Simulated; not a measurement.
# SiN2H (doublet): from Hartree-Fock to the top rungs, cc-pVTZ, part 2 of 2

Gaussian basis; cc-pVTZ, core rule «outside noble gas», up to 7 orbitals frozen. The steps go on from the part before.

### 7 CCSDT(Q) on UHF

in.yaml

```yaml
crystal:
  periodic: [false, false, false]
  atoms:
    - {symbol: N, position_ang: [-0.000015, -0.250733, 1.000239]}
    - {symbol: Si, position_ang: [-0.000065, -0.038456, -0.558024]}
    - {symbol: N, position_ang: [0.000006, -0.137998, -2.188354]}
    - {symbol: H, position_ang: [0.000075, 0.427188, 1.746138]}
basis:
  gaussian: {orbitals: cc-pVTZ}
magnetization: {spin_polarized: true, initial_magnetization: 1}
correlation: {method: ccsdt_q, electrons: outside_noble_gas}
```

Command:

```console
dft run in.yaml --threads 2 --pin off --events-out ev --progress --plain --max-ram 15360MiB --backend cuda --devices 0, --max-vram 18GiB
```

Standard output:

```text
Functional definition: HF
  name "HF"
  cite "Fock, Z. Phys. 61, 126 (1930) doi:10.1007/BF01340294"
  parent pbe
  exchange = exact_x
  correlation = 0
1340 factors; integrals over basis functions are off by at most 1.5e-7 eV
mean field evaluation 1: about -10835.3757 eV, gradient 2.7e1 eV
mean field evaluation 2: about -10835.3870 eV, gradient 2.7e1 eV
mean field evaluation 4: about -10838.9238 eV, gradient 2.9e0 eV
mean field evaluation 8: about -10839.0327 eV, gradient 3.2e-1 eV
mean field evaluation 16: about -10835.3755 eV, gradient 2.7e1 eV
mean field evaluation 32: about -10839.0435 eV, gradient 8.4e-3 eV
mean field evaluation 64: about -10839.0155 eV, gradient 1.8e0 eV
mean field evaluation 96: about -10839.0285 eV, gradient 1.7e-1 eV
mean field evaluation 128: about -10838.8927 eV, gradient 7.0e-2 eV
mean field evaluation 160: about -10836.2881 eV, gradient 8.1e-1 eV
mean field evaluation 192: about -10835.1204 eV, gradient 3.2e0 eV
mean field evaluation 224: about -10835.6810 eV, gradient 2.6e0 eV
mean field evaluation 256: about -10836.8680 eV, gradient 1.4e0 eV
mean field evaluation 288: about -10834.8237 eV, gradient 8.0e0 eV
mean field evaluation 320: about -10836.9885 eV, gradient 2.1e1 eV
mean field evaluation 352: about -10837.2039 eV, gradient 3.4e-1 eV
mean field evaluation 384: about -10836.9592 eV, gradient 2.5e-2 eV
mean field evaluation 416: about -10837.1224 eV, gradient 2.8e-2 eV
mean field evaluation 448: about -10835.7927 eV, gradient 2.8e0 eV
mean field evaluation 480: about -10836.1179 eV, gradient 9.7e-1 eV
mean field -10839.04351787 eV, -398.3275023142 hartree, gradient 6.2e-6 eV, S^2 0.817330; 16 other end points of the search recorded, 0 dependent functions left out
determinant -10839.04351787 eV, -398.3275023142 hartree, with singles and doubles -10852.61007484 eV, -398.8260640872 hartree
determinant -10838.89365703 eV, -398.3219950299 hartree, with singles and doubles -10852.44000854 eV, -398.8198142657 hartree
determinant -10837.20511004 eV, -398.2599420724 hartree, with singles and doubles -10850.82287369 eV, -398.7603856563 hartree
determinant -10837.12241588 eV, -398.2569031183 hartree, with singles and doubles -10849.34752335 eV, -398.7061675314 hartree
determinant -10836.95919096 eV, -398.2509047132 hartree, with singles and doubles -10849.24947144 eV, -398.7025641901 hartree
determinant -10836.15451111 eV, -398.2213332740 hartree, with singles and doubles -10848.78514112 eV, -398.6855003654 hartree
determinant -10835.86568916 eV, -398.2107192630 hartree, with singles and doubles -10848.26078026 eV, -398.6662304593 hartree
determinant -10839.04351787 eV, -398.3275023142 hartree, with singles and doubles -10852.52693512 eV, -398.8230087587 hartree
determinant -10838.89365703 eV, -398.3219950299 hartree, with singles and doubles -10852.34770318 eV, -398.8164221065 hartree
7 core orbitals not correlated: weight in the atoms' cores, before any rotation towards them, 1.000 or more for the frozen orbitals, at most 0.000 for the correlated occupied ones
reference -10839.04351787 eV, -398.3275023142 hartree; 8, 7 occupied and 93, 94 virtual orbitals, 1340 factors
second order -13.04518930 eV of doubles, -0.00000000 eV of singles
cycle   1  -12.86792655 eV  change    1.8e-1 eV  update   1.5e-1
cycle   2  -13.62315797 eV  change   -7.6e-1 eV  update   9.6e-2
cycle   3  -14.30145625 eV  change   -6.8e-1 eV  update   4.4e-2
cycle   4  -14.32480925 eV  change   -2.3e-2 eV  update   2.2e-2
cycle   5  -14.24445936 eV  change    8.0e-2 eV  update   1.6e-2
cycle   6  -14.24684855 eV  change   -2.4e-3 eV  update   1.0e-2
cycle   7  -14.29508454 eV  change   -4.8e-2 eV  update   7.6e-3
cycle   8  -14.29853906 eV  change   -3.5e-3 eV  update   4.9e-3
cycle   9  -14.28996658 eV  change    8.6e-3 eV  update   3.4e-3
cycle  10  -14.29918619 eV  change   -9.2e-3 eV  update   2.0e-3
cycle  11  -14.29577343 eV  change    3.4e-3 eV  update   1.2e-3
cycle  12  -14.29563487 eV  change    1.4e-4 eV  update   7.7e-4
cycle  13  -14.29678295 eV  change   -1.1e-3 eV  update   4.3e-4
cycle  14  -14.29656317 eV  change    2.2e-4 eV  update   2.7e-4
cycle  15  -14.29621198 eV  change    3.5e-4 eV  update   2.0e-4
cycle  16  -14.29627460 eV  change   -6.3e-5 eV  update   1.1e-4
cycle  17  -14.29637792 eV  change   -1.0e-4 eV  update   8.0e-5
cycle  18  -14.29633545 eV  change    4.2e-5 eV  update   4.4e-5
cycle  19  -14.29636924 eV  change   -3.4e-5 eV  update   2.8e-5
cycle  20  -14.29640473 eV  change   -3.5e-5 eV  update   1.6e-5
cycle  21  -14.29638058 eV  change    2.4e-5 eV  update   9.8e-6
cycle  22  -14.29637810 eV  change    2.5e-6 eV  update   6.7e-6
cycle  23  -14.29637602 eV  change    2.1e-6 eV  update   4.4e-6
cycle  24  -14.29637403 eV  change    2.0e-6 eV  update   2.9e-6
cycle  25  -14.29637136 eV  change    2.7e-6 eV  update   2.1e-6
cycle  26  -14.29637315 eV  change   -1.8e-6 eV  update   1.4e-6
perturbative correction -0.08996576 eV, -0.0033061807 hartree
Total energy: -10853.42985678 eV, -398.8561905175 hartree
```

Wall time 98 s (1 × H100 (card shared with other runs) with 2 threads of AMD EPYC 7R13, shared host); peak host memory 1.4 GiB.

From the report: ⟨S²⟩ of the determinant 0.817 (pure doublet: 0.75); correlation -14.3863 eV; T1 0.040; largest double amplitude 0.09.

### 8 The ladder

No level here is safe as a reference; RCCSDT(Q) serves as a yardstick only. Rows without a time come out of other runs: HF, MP2 and CCSD of CCSD(T), CCSDT of CCSDT(Q). The times of RCCSD(T), UCCSD(T) include forces.

Differences are taken before rounding.

```csv
method,energy from the lowest RHF (meV),from RCCSDT(Q) (meV),time
RHF,0.0,+14508.3,
UHF,-139.6,+14368.7,
RMP2,-13242.2,+1266.1,
UMP2,-13184.8,+1323.5,
RCCSD,-13613.3,+895.1,
UCCSD,-13623.0,+885.3,
RCCSD(T),-14394.1,+114.2,11 s
UCCSD(T),-14394.0,+114.4,10 s
BCCD(T),-14399.3,+109.0,7 s
RCCSDT,-14434.2,+74.1,
UCCSDT,-14436.0,+72.3,
RCCSDT(Q),-14508.3,0,3.1 min
UCCSDT(Q),-14526.0,-17.7,98 s
```

Among the levels timed on like hardware and quicker than the yardstick, those that no quicker one beats, quickest first: BCCD(T) (7 s, +109.0 meV); UCCSDT(Q) (98 s, -17.7 meV).

With the free atoms at the same levels and basis (separate runs), the atomisation energy is 10.666 eV at RCCSDT(Q), 10.594 eV at RCCSD(T), 10.585 eV at UCCSD(T), 4.781 eV at RHF.

### 9 Outcome

This closing draws on all 2 parts.

| quantity | value |
| --- | --- |
| RCCSDT(Q) below the RHF energy | -14.5083 eV |
| RMP2 from RCCSDT(Q) | +1266.1 meV |
| UMP2 from RCCSDT(Q) | +1323.5 meV |
| RCCSD from RCCSDT(Q) | +895.1 meV |
| RCCSD(T) from RCCSDT(Q) | +114.2 meV |
| UCCSD(T) from RCCSDT(Q) | +114.4 meV |
| UCCSDT(Q) from RCCSDT(Q) | -17.7 meV |
| T1 diagnostic | 0.036 |

RCCSD(T) misses by +114.2 meV, 0.8 % of the correlation energy.
